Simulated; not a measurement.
**N₂ (singlet): correlated methods under varied settings**

Aim: run N₂ (singlet) at one geometry under a spread of methods and options, and see what each costs and gives.

Method: the settings change from run to run; program: unnamed code, Gaussian basis.

18 further runs of the same task are left out: 8 that didn't finish, 10 set aside as unsound or not needed.

**1. The geometry**

The geometry is a PBE0/def2-TZVP stationary point (not a proven minimum) of the parent state, kept for this charge and spin.

2 atoms, charge 0, spin multiplicity 1.

Atoms are counted from 1 here; the program's logs count them from 0.

Bond lengths: N1–N2 1.266 Å.

**2. CCSDT on RHF/6-31G**

in.yaml reads:

```yaml
crystal:
  periodic: [false, false, false]
  atoms:
    - {symbol: N, position_ang: [0.000000, 0.000000, 0.000000]}
    - {symbol: N, position_ang: [0.000000, 0.000000, 1.266308]}
basis:
  gaussian: {orbitals: 6-31G}
magnetization: {spin_polarized: false}
correlation: {method: ccsdt, electrons: all, diis_vectors: 4}
```

On the command line:

```
> dft run in.yaml --threads 1 --pin off --events-out ev --progress --plain --max-ram 2393MiB
```

The program printed:

```text
Functional definition: HF
  name "HF"
  cite "Fock, Z. Phys. 61, 126 (1930) doi:10.1007/BF01340294"
  parent pbe
  exchange = exact_x
  correlation = 0
405 factors; integrals over basis functions are off by at most 2.7e-8 eV
mean field evaluation 1: about -2960.2938 eV, gradient 8.1e0 eV
mean field evaluation 2: about -2960.3030 eV, gradient 8.2e0 eV
mean field evaluation 4: about -2960.5021 eV, gradient 5.0e-1 eV
mean field evaluation 8: about -2960.5028 eV, gradient 5.7e-7 eV
mean field evaluation 16: about -2960.5028 eV, gradient 1.0e-1 eV
mean field -2960.50282116 eV, -108.7964719766 hartree, gradient 7.1e-7 eV, S^2 0.000000; 0 other end points of the search recorded, 0 dependent functions left out; unrestricted orbitals would lower it
reference -2960.50282116 eV, -108.7964719766 hartree; 7, 7 occupied and 11, 11 virtual orbitals, 405 factors
second order -8.17957091 eV of doubles, -0.00000000 eV of singles
cycle   1  -6.50714876 eV  change     1.7e0 eV  update   1.5e-1
cycle   2  -7.28872945 eV  change   -7.8e-1 eV  update   8.2e-2
cycle   3  -7.55985866 eV  change   -2.7e-1 eV  update   2.3e-2
cycle   4  -7.58998689 eV  change   -3.0e-2 eV  update   8.1e-3
cycle   5  -7.60116534 eV  change   -1.1e-2 eV  update   3.5e-3
cycle   6  -7.60125378 eV  change   -8.8e-5 eV  update   9.4e-4
cycle   7  -7.60249761 eV  change   -1.2e-3 eV  update   3.3e-4
cycle   8  -7.60178347 eV  change    7.1e-4 eV  update   1.0e-4
cycle   9  -7.60197239 eV  change   -1.9e-4 eV  update   4.0e-5
cycle  10  -7.60197461 eV  change   -2.2e-6 eV  update   1.6e-5
cycle  11  -7.60201442 eV  change   -4.0e-5 eV  update   5.5e-6
cycle  12  -7.60202149 eV  change   -7.1e-6 eV  update   2.3e-6
cycle  13  -7.60202351 eV  change   -2.0e-6 eV  update   9.6e-7
cycle  14  -7.60202509 eV  change   -1.6e-6 eV  update   3.8e-7
WARN: the results are in doubt because among natural orbitals full CI differs from the method by -0.128 eV
Total energy: -2968.10484625 eV, -109.0758412458 hartree
In doubt: among natural orbitals full CI differs from the method by -0.128 eV
```

Run time: 0.48 s. Hardware: 1 thread of Arm Neoverse V2, shared host.

From the report: correlation -7.6020 eV; T1 0.012; largest double amplitude 0.16. The program marks this result as in doubt; its last lines say why.

**3. CCSDT on UHF/STO-3G**

in.yaml reads:

```yaml
crystal:
  periodic: [false, false, false]
  atoms:
    - {symbol: N, position_ang: [0.000000, 0.000000, 0.000000]}
    - {symbol: N, position_ang: [0.000000, 0.000000, 1.266308]}
basis:
  gaussian: {orbitals: STO-3G}
magnetization: {spin_polarized: true, initial_magnetization: 0}
correlation: {method: ccsdt, electrons: outside_noble_gas}
scf: {lower_state_search: light}
```

Launched as before.

The program printed:

```text
Functional definition: HF
  name "HF"
  cite "Fock, Z. Phys. 61, 126 (1930) doi:10.1007/BF01340294"
  parent pbe
  exchange = exact_x
  correlation = 0
149 factors; integrals over basis functions are off by at most 2.3e-8 eV
mean field evaluation 1: about -2924.0113 eV, gradient 1.8e0 eV
mean field evaluation 2: about -2924.0078 eV, gradient 1.8e0 eV
mean field evaluation 4: about -2924.0101 eV, gradient 1.1e-1 eV
mean field evaluation 8: about -2924.0101 eV, gradient 2.8e-6 eV
mean field evaluation 16: about -2925.1202 eV, gradient 8.2e-2 eV
mean field evaluation 32: about -2925.1050 eV, gradient 2.6e-3 eV
mean field evaluation 64: about -2925.1203 eV, gradient 7.5e-3 eV
mean field evaluation 96: about -2924.0143 eV, gradient 1.8e-1 eV
mean field -2925.12033839 eV, -107.4961897180 hartree, gradient 2.2e-6 eV, S^2 1.017678; 8 other end points of the search recorded, 0 dependent functions left out
determinant -2925.12033839 eV, -107.4961897180 hartree, with singles and doubles -2929.72109487 eV, -107.6652644003 hartree
determinant -2924.14776283 eV, -107.4604482255 hartree, with singles and doubles -2929.68897710 eV, -107.6640840939 hartree
determinant -2925.12033839 eV, -107.4961897180 hartree, with singles and doubles -2929.68324848 eV, -107.6638735708 hartree
determinant -2924.14776283 eV, -107.4604482255 hartree, with singles and doubles -2929.68727285 eV, -107.6640214639 hartree
2 core orbitals not correlated: weight in the atoms' cores, before any rotation towards them, 1.000 or more for the frozen orbitals, at most 0.000 for the correlated occupied ones
reference -2924.14776283 eV, -107.4604482255 hartree; 5, 5 occupied and 3, 3 virtual orbitals, 149 factors
second order -4.16315804 eV of doubles, -0.00000000 eV of singles
cycle   1  -4.06862507 eV  change    9.5e-2 eV  update   1.7e-1
cycle   2  -4.92316731 eV  change   -8.5e-1 eV  update   8.9e-2
cycle   3  -5.62157893 eV  change   -7.0e-1 eV  update   6.5e-2
cycle   4  -5.40392424 eV  change    2.2e-1 eV  update   1.5e-2
cycle   5  -5.49298366 eV  change   -8.9e-2 eV  update   7.4e-3
cycle   6  -5.51194283 eV  change   -1.9e-2 eV  update   2.9e-3
cycle   7  -5.50750083 eV  change    4.4e-3 eV  update   1.0e-3
cycle   8  -5.51453636 eV  change   -7.0e-3 eV  update   4.6e-4
cycle   9  -5.51333146 eV  change    1.2e-3 eV  update   1.4e-4
cycle  10  -5.51413070 eV  change   -8.0e-4 eV  update   6.6e-5
cycle  11  -5.51350121 eV  change    6.3e-4 eV  update   3.2e-5
cycle  12  -5.51362123 eV  change   -1.2e-4 eV  update   8.2e-6
cycle  13  -5.51362048 eV  change    7.4e-7 eV  update   1.5e-6
cycle  14  -5.51361774 eV  change    2.7e-6 eV  update   6.5e-7
cycle  15  -5.51361927 eV  change   -1.5e-6 eV  update   2.2e-7
cycle  16  -5.51361958 eV  change   -3.1e-7 eV  update   9.8e-8
WARN: the results are in doubt because among natural orbitals full CI differs from the method by -0.143 eV
Total energy: -2929.66138241 eV, -107.6630700078 hartree
In doubt: among natural orbitals full CI differs from the method by -0.143 eV
```

It took 0.69 s on 1 thread of Arm Neoverse V2, shared host.

From the report: ⟨S²⟩ of the determinant 0.439 (pure singlet: 0.00); correlation -5.5136 eV; T1 0.093; largest double amplitude 0.21. The program marks this result as in doubt; its last lines say why.

**4. CCSD(T) on UHF/def2-TZVP**

in.yaml reads:

```yaml
crystal:
  periodic: [false, false, false]
  atoms:
    - {symbol: N, position_ang: [0.000000, 0.000000, 0.000000]}
    - {symbol: N, position_ang: [0.000000, 0.000000, 1.266308]}
basis:
  gaussian: {orbitals: def2-TZVP}
magnetization: {spin_polarized: true, initial_magnetization: 0}
correlation: {method: ccsd_t, electrons: valence}
```

Same command.

The program printed:

```text
Functional definition: HF
  name "HF"
  cite "Fock, Z. Phys. 61, 126 (1930) doi:10.1007/BF01340294"
  parent pbe
  exchange = exact_x
  correlation = 0
395 factors; integrals over basis functions are off by at most 6.4e-4 eV
mean field evaluation 1: about -2962.9471 eV, gradient 6.9e0 eV
mean field evaluation 2: about -2962.9540 eV, gradient 6.9e0 eV
mean field evaluation 4: about -2963.2735 eV, gradient 5.4e-1 eV
mean field evaluation 8: about -2963.2751 eV, gradient 2.3e-4 eV
mean field evaluation 16: about -2963.9283 eV, gradient 1.3e-1 eV
mean field evaluation 32: about -2963.3735 eV, gradient 4.7e-1 eV
mean field evaluation 64: about -2963.2748 eV, gradient 2.2e-1 eV
mean field -2963.92839709 eV, -108.9223595701 hartree, gradient 2.5e-6 eV, S^2 0.879761; 6 other end points of the search recorded, 0 dependent functions left out
determinant -2963.92839709 eV, -108.9223595701 hartree, with singles and doubles -2974.24480993 eV, -109.3014807494 hartree
determinant -2963.27513438 eV, -108.8983526084 hartree, with singles and doubles -2974.39264226 eV, -109.3069134873 hartree
2 core orbitals not correlated: weight in the atoms' cores, before any rotation towards them, 1.000 or more for the frozen orbitals, at most 0.000 for the correlated occupied ones
reference -2963.92839709 eV, -108.9223595701 hartree; 5, 5 occupied and 55, 55 virtual orbitals, 395 factors
second order -8.53854038 eV of doubles, -0.00000000 eV of singles
cycle   1  -10.26759148 eV  change   -9.0e-1 eV  update   3.4e-2
cycle   2  -10.30959914 eV  change   -4.2e-2 eV  update   8.9e-3
cycle   3  -10.32223258 eV  change   -1.3e-2 eV  update   4.3e-3
cycle   4  -10.33951495 eV  change   -1.7e-2 eV  update   2.1e-3
cycle   5  -10.34847400 eV  change   -9.0e-3 eV  update   1.2e-3
cycle   6  -10.35488777 eV  change   -6.4e-3 eV  update   5.1e-4
cycle   7  -10.35734930 eV  change   -2.5e-3 eV  update   2.2e-4
cycle   8  -10.35794084 eV  change   -5.9e-4 eV  update   7.0e-5
cycle   9  -10.35798670 eV  change   -4.6e-5 eV  update   2.3e-5
cycle  10  -10.35800402 eV  change   -1.7e-5 eV  update   1.0e-5
cycle  11  -10.35800198 eV  change    2.0e-6 eV  update   3.5e-6
perturbative correction -0.63780202 eV, -0.0234387918 hartree
WARN: the results are in doubt because among natural orbitals full CI differs from the method by -0.084 eV
Total energy: -2974.92420108 eV, -109.3264479138 hartree
In doubt: among natural orbitals full CI differs from the method by -0.084 eV
```

It took 2 s on 1 thread of Arm Neoverse V2, shared host.

From the report: ⟨S²⟩ of the determinant 0.880 (pure singlet: 0.00); correlation -10.9958 eV; T1 0.116; largest double amplitude 0.14. The determinant is far from a pure spin state, so its energy mixes those of several spin states (harmless only where they are near-degenerate, as at dissociation). Mind the lines of doubt at the end of the log.

**5. CISD/6-31G**

in.yaml reads:

```yaml
crystal:
  periodic: [false, false, false]
  atoms:
    - {symbol: N, position_ang: [0.000000, 0.000000, 0.000000]}
    - {symbol: N, position_ang: [0.000000, 0.000000, 1.266308]}
basis:
  gaussian: {orbitals: 6-31G}
correlation: {active_space: {ras: {orbitals: [7, 0, 11], electrons: 14, max_holes: 2, max_particles: 2}, fixed_orbitals: true}}
```

Same command.

The program printed:

```text
Functional definition: HF
  name "HF"
  cite "Fock, Z. Phys. 61, 126 (1930) doi:10.1007/BF01340294"
  parent pbe
  exchange = exact_x
  correlation = 0
269 factors; integrals over basis functions are off by at most 5.2e-5 eV
mean field evaluation 1: about -2960.2938 eV, gradient 8.1e0 eV
mean field evaluation 2: about -2960.3030 eV, gradient 8.2e0 eV
mean field evaluation 4: about -2960.5021 eV, gradient 5.0e-1 eV
mean field evaluation 8: about -2960.5028 eV, gradient 5.7e-7 eV
mean field -2960.50280838 eV, -108.7964715073 hartree, gradient 7.4e-7 eV, S^2 0.000000; 0 other end points of the search recorded, 0 dependent functions left out
reference -2960.50280838 eV, -108.7964715073 hartree; 7, 7 occupied and 11, 11 virtual orbitals, 269 factors
state -2967.14120729 eV, -109.0404281673 hartree
Total energy: -2967.14120729 eV, -109.0404281673 hartree
```

It took 0.39 s on 1 thread of Arm Neoverse V2, shared host.

From the report: 1,268 determinants.

**6. CCSDT(Q) on UHF/6-31G**

in.yaml reads:

```yaml
crystal:
  periodic: [false, false, false]
  atoms:
    - {symbol: N, position_ang: [0.000000, 0.000000, 0.000000]}
    - {symbol: N, position_ang: [0.000000, 0.000000, 1.266308]}
basis:
  gaussian: {orbitals: 6-31G}
magnetization: {spin_polarized: true, initial_magnetization: 0}
correlation: {method: ccsdt_q, electrons: outside_noble_gas}
accuracy: high
```

Same command.

The program printed:

```text
Functional definition: HF
  name "HF"
  cite "Fock, Z. Phys. 61, 126 (1930) doi:10.1007/BF01340294"
  parent pbe
  exchange = exact_x
  correlation = 0
413 factors; integrals over basis functions are off by at most 2.5e-9 eV
mean field evaluation 1: about -2960.2938 eV, gradient 5.8e0 eV
mean field evaluation 2: about -2960.3030 eV, gradient 5.8e0 eV
mean field evaluation 4: about -2960.5021 eV, gradient 3.6e-1 eV
mean field evaluation 8: about -2960.5028 eV, gradient 5.0e-7 eV
mean field evaluation 16: about -2960.5405 eV, gradient 4.0e-1 eV
mean field evaluation 32: about -2960.6347 eV, gradient 2.6e0 eV
mean field evaluation 64: about -2960.2938 eV, gradient 5.8e0 eV
mean field evaluation 96: about -2960.4918 eV, gradient 7.9e-2 eV
mean field -2961.30090144 eV, -108.8258008861 hartree, gradient 2.5e-8 eV, S^2 0.941850; 6 other end points of the search recorded, 0 dependent functions left out
determinant -2961.30090144 eV, -108.8258008861 hartree, with singles and doubles -2967.79153486 eV, -109.0643272647 hartree
determinant -2960.50282120 eV, -108.7964719780 hartree, with singles and doubles -2967.73268417 eV, -109.0621645418 hartree
2 core orbitals not correlated: weight in the atoms' cores, before any rotation towards them, 1.000 or more for the frozen orbitals, at most 0.000 for the correlated occupied ones
reference -2961.30090144 eV, -108.8258008861 hartree; 5, 5 occupied and 11, 11 virtual orbitals, 413 factors
second order -4.57396886 eV of doubles, -0.00000000 eV of singles
cycle   1  -4.63042253 eV  change   -5.6e-2 eV  update   1.5e-1
cycle   2  -5.34135787 eV  change   -7.1e-1 eV  update   8.3e-2
cycle   3  -6.46912936 eV  change    -1.1e0 eV  update   7.8e-2
cycle   4  -6.62136451 eV  change   -1.5e-1 eV  update   3.4e-2
cycle   5  -6.71277248 eV  change   -9.1e-2 eV  update   1.2e-2
cycle   6  -6.74342378 eV  change   -3.1e-2 eV  update   3.3e-3
cycle   7  -6.72920056 eV  change    1.4e-2 eV  update   1.3e-3
cycle   8  -6.73565622 eV  change   -6.5e-3 eV  update   6.9e-4
cycle   9  -6.74028821 eV  change   -4.6e-3 eV  update   2.8e-4
cycle  10  -6.73893038 eV  change    1.4e-3 eV  update   1.0e-4
cycle  11  -6.73975215 eV  change   -8.2e-4 eV  update   5.1e-5
cycle  12  -6.73988246 eV  change   -1.3e-4 eV  update   1.6e-5
cycle  13  -6.73991284 eV  change   -3.0e-5 eV  update   6.6e-6
cycle  14  -6.73993492 eV  change   -2.2e-5 eV  update   3.6e-6
cycle  15  -6.73994330 eV  change   -8.4e-6 eV  update   1.9e-6
cycle  16  -6.73995003 eV  change   -6.7e-6 eV  update   1.1e-6
cycle  17  -6.73995281 eV  change   -2.8e-6 eV  update   4.1e-7
cycle  18  -6.73995480 eV  change   -2.0e-6 eV  update   1.8e-7
cycle  19  -6.73995411 eV  change    6.9e-7 eV  update   7.1e-8
cycle  20  -6.73995408 eV  change    2.8e-8 eV  update   4.4e-8
cycle  21  -6.73995399 eV  change    8.9e-8 eV  update   2.4e-8
cycle  22  -6.73995396 eV  change    2.8e-8 eV  update   1.3e-8
cycle  23  -6.73995394 eV  change    2.2e-8 eV  update   4.7e-9
cycle  24  -6.73995393 eV  change    1.2e-8 eV  update   2.1e-9
cycle  25  -6.73995392 eV  change    5.9e-9 eV  update  8.9e-10
cycle  26  -6.73995392 eV  change    2.7e-9 eV  update  4.0e-10
cycle  27  -6.73995392 eV  change   6.6e-10 eV  update  1.6e-10
perturbative correction -0.08699793 eV, -0.0031971151 hartree
Total energy: -2968.12785330 eV, -109.0766867393 hartree
```

Run time: 3.4 s. Hardware: 1 thread of Arm Neoverse V2, shared host.

From the report: ⟨S²⟩ of the determinant 0.942 (pure singlet: 0.00); correlation -6.8270 eV; T1 0.128; largest double amplitude 0.19. The determinant is far from a pure spin state, so its energy mixes those of several spin states (harmless only where they are near-degenerate, as at dissociation).

**7. CCSDT(Q)/B/6-31G***

in.yaml reads:

```yaml
crystal:
  periodic: [false, false, false]
  atoms:
    - {symbol: N, position_ang: [0.000000, 0.000000, 0.000000]}
    - {symbol: N, position_ang: [0.000000, 0.000000, 1.266308]}
basis:
  gaussian: {orbitals: "6-31G*"}
magnetization: {spin_polarized: true, initial_magnetization: 0}
hamiltonian: {xc: {name: PBE0}}
correlation: {method: ccsdt_q_b, electrons: outside_noble_gas}
scf: {lower_state_search: off}
output: {forces: true}
```

Same command.

The program printed:

```text
Functional definition: PBE0
  name "PBE0"
  cite "Adamo & Barone, J. Chem. Phys. 110, 6158 (1999) doi:10.1063/1.478522"
  cite "Perdew, Burke & Ernzerhof, Phys. Rev. Lett. 77, 3865 (1996) doi:10.1103/PhysRevLett.77.3865"
  parent pbe
  parameter a = 0.25
  parameter kappa = 0.804
  parameter beta = 0.06672455060314922
  exchange = (1 - a)*pbe_x(kappa = kappa, mu = beta*pi^2/3) + a*exact_x
  correlation = pbe_c(beta = beta)
these checks for a lower state are left out or cut short: starts, cluster_reference, orbital_swaps, neighbouring_geometries, increment
477 factors; integrals over basis functions are off by at most 1.0e-7 eV
mean field evaluation 1: about -2975.2408 eV, gradient 6.9e0 eV
mean field evaluation 2: about -2975.2404 eV, gradient 6.9e0 eV
mean field evaluation 4: about -2975.4473 eV, gradient 2.2e-1 eV
mean field evaluation 8: about -2975.4475 eV, gradient 1.8e-4 eV
mean field -2975.44749349 eV, -109.3456785551 hartree, gradient 9.6e-7 eV, S^2 0.000000; 0 other end points of the search recorded, 0 dependent functions left out
2 core orbitals not correlated: weight in the atoms' cores, before any rotation towards them, 1.000 or more for the frozen orbitals, at most 0.000 for the correlated occupied ones
reference -2961.93385013 eV, -108.8490613214 hartree; 5, 5 occupied and 23, 23 virtual orbitals, 477 factors
second order -10.53747918 eV of doubles, -0.20810812 eV of singles
cycle   1  -8.86840582 eV  change     1.9e0 eV  update   1.6e-1
cycle   2  -9.96437525 eV  change    -1.1e0 eV  update   9.7e-2
cycle   3  -10.29738864 eV  change   -3.3e-1 eV  update   2.1e-2
cycle   4  -10.28998561 eV  change    7.4e-3 eV  update   7.9e-3
cycle   5  -10.28557334 eV  change    4.4e-3 eV  update   3.9e-3
cycle   6  -10.29052316 eV  change   -4.9e-3 eV  update   1.2e-3
cycle   7  -10.29114716 eV  change   -6.2e-4 eV  update   3.7e-4
cycle   8  -10.29121115 eV  change   -6.4e-5 eV  update   1.0e-4
cycle   9  -10.29111846 eV  change    9.3e-5 eV  update   3.5e-5
cycle  10  -10.29108450 eV  change    3.4e-5 eV  update   1.2e-5
cycle  11  -10.29110774 eV  change   -2.3e-5 eV  update   4.7e-6
cycle  12  -10.29110075 eV  change    7.0e-6 eV  update   1.6e-6
cycle  13  -10.29110539 eV  change   -4.6e-6 eV  update   7.2e-7
cycle  14  -10.29110473 eV  change    6.7e-7 eV  update   2.2e-7
perturbative correction -0.11444953 eV, -0.0042059428 hartree
the calculation of the forces begins
mean field evaluation 16: about -2975.4483 eV, gradient 1.9e-2 eV
Total energy: -2972.33940439 eV, -109.2314583873 hartree
Atom 0 at     0.000000     0.000000     0.000000 Å, force     0.000000     0.000000    11.728562 eV/Å
Atom 1 at     0.000000     0.000000     1.266308 Å, force    -0.000000     0.000000   -11.728562 eV/Å
Dipole moment:    -0.000000    -0.000000     0.000000 e Å
Checks for a lower state left out: starts, cluster_reference, orbital_swaps, neighbouring_geometries, increment
```

Wall time 48 s (1 thread of Arm Neoverse V2, shared host); peak memory 0.72 GiB.

From the report: ⟨S²⟩ of the determinant 0.000 (pure singlet: 0.00); correlation -10.4056 eV; T1 0.004; largest double amplitude 0.15. The orbitals are Kohn-Sham ones, so correlation energy and T1 don't compare with those on Hartree-Fock orbitals.

**8. The runs in one table**

Where basis and cores are those of an earlier FCI/6-31G run (-2968.1575 eV), and the state is the same kind, the miss against it is given. † marks a result that the program doubts.

```
                               level         correlated  functions  energy (eV)  from FCI (meV)    time
                CCSDT on RHF/6-31G †                all         18   -2968.1048                  0.48 s
               CCSDT on UHF/STO-3G †  outside noble gas         10   -2929.6614                  0.69 s
          CCSD(T) on UHF/def2-TZVP †            valence         62   -2974.9242                     2 s
                          CISD/6-31G                all         18   -2967.1412                  0.39 s
               CCSDT(Q) on UHF/6-31G  outside noble gas         18   -2968.1279            29.7   3.4 s
CCSDT(Q)/B/6-31G* (on PBE0 orbitals)  outside noble gas         30   -2972.3394                    48 s
```

**9. Outcome**

```
quantity                                       value
    runs                                           6
quickest                          CISD/6-31G, 0.39 s
 slowest  CCSDT(Q)/B/6-31G* (on PBE0 orbitals), 48 s
```

In words: Total energies in different bases, with other cores or another treatment of relativity can't be set against each other. CCSDT(Q)/B/6-31G* (on PBE0 orbitals) took 122 times as long as CISD/6-31G; the jobs differ in more than the method.
